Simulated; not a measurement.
## Cuprite Ag₂O: properties by level of theory

Reference values: lattice constant a 4.745 Å (measured, 15 K, zero-point motion not removed; as tabulated in Gupta et al. (2014), arXiv:1311.4701); cohesive energy 2.95 ± 0.03 eV/atom (worked out here from tabulated enthalpies at 298 K, copied from a table, unchecked, brought to a static lattice with a Debye model, atoms in their spin–orbit ground levels; inputs from the CRC Handbook); band gap 1.2 eV (measured, temperature not stated, not corrected to a static lattice, photoconductivity; as tabulated in He and Franchini (2017), arXiv:1706.08159).

```
level (code)     lattice parameter a (Å)  bulk modulus (GPa)  cohesive energy (eV/atom)  band gap (eV)
---------------  -----------------------  ------------------  -------------------------  -------------
BLYP                          …                   …                          …           0.12
RPBE                          …                   …                          …           0.04
PBE-D4                    4.748                78.8                       3.15           0.00
rVV10                         …                76.2                       3.11           0.00
HSE06                     4.791                   …                       2.56           1.15
```

### Question
Some entries are withheld; supply them.

### Answer

- BLYP, lattice parameter a (Å): 4.905
- BLYP, bulk modulus (GPa): 60.2
- BLYP, cohesive energy (eV/atom): 2.52
- RPBE, lattice parameter a (Å): 4.898
- RPBE, bulk modulus (GPa): 56.5
- RPBE, cohesive energy (eV/atom): 2.38
- rVV10, lattice parameter a (Å): 4.814
- HSE06, bulk modulus (GPa): 72.3

Differences from the reference values (errors of the level alone only where the reference is corrected to a static lattice):

| level | lattice constant a (%) | cohesive energy (eV/atom) | band gap (eV) |
|---|---|---|---|
| BLYP | +3.37 | -0.43 | -1.08 |
| RPBE | +3.22 | -0.57 | -1.16 |
| PBE-D4 | +0.06 | +0.20 | -1.20 |
| rVV10 | +1.45 | +0.16 | -1.20 |
| HSE06 | +0.97 | -0.39 | -0.05 |

Nearest: lattice constant a, not ranked (one source); cohesive energy, not ranked (one source); band gap, not ranked (one source).

Computed values are for a static lattice. Spin–orbit coupling is included only where a level's name says +SOC; with heavier elements it mostly lowers gaps and can invert bands. A gap of zero means that the bands touch or overlap; how far they overlap is not shown.  Band gaps are at the measured cell; PBE-D4 at the level's own relaxed cell; rVV10 at the level's own equilibrium cell. Cutoffs and k meshes differ between the levels. The program's density-functional and Hartree–Fock values are scalar-relativistic unless marked +SOC, with PAW data made under PBE.

Caveats: the cell is about a tenth larger in volume than the published one: the level's own overestimate (BLYP, RPBE). The program's density-functional and Hartree–Fock values are scalar-relativistic unless marked +SOC, with PAW data made under PBE.

Differences are worked out from the printed values.

Free atoms are spin-polarised, in the lowest state found; at levels without +SOC their spin–orbit coupling is left out.

Computed values are for the static lattice.
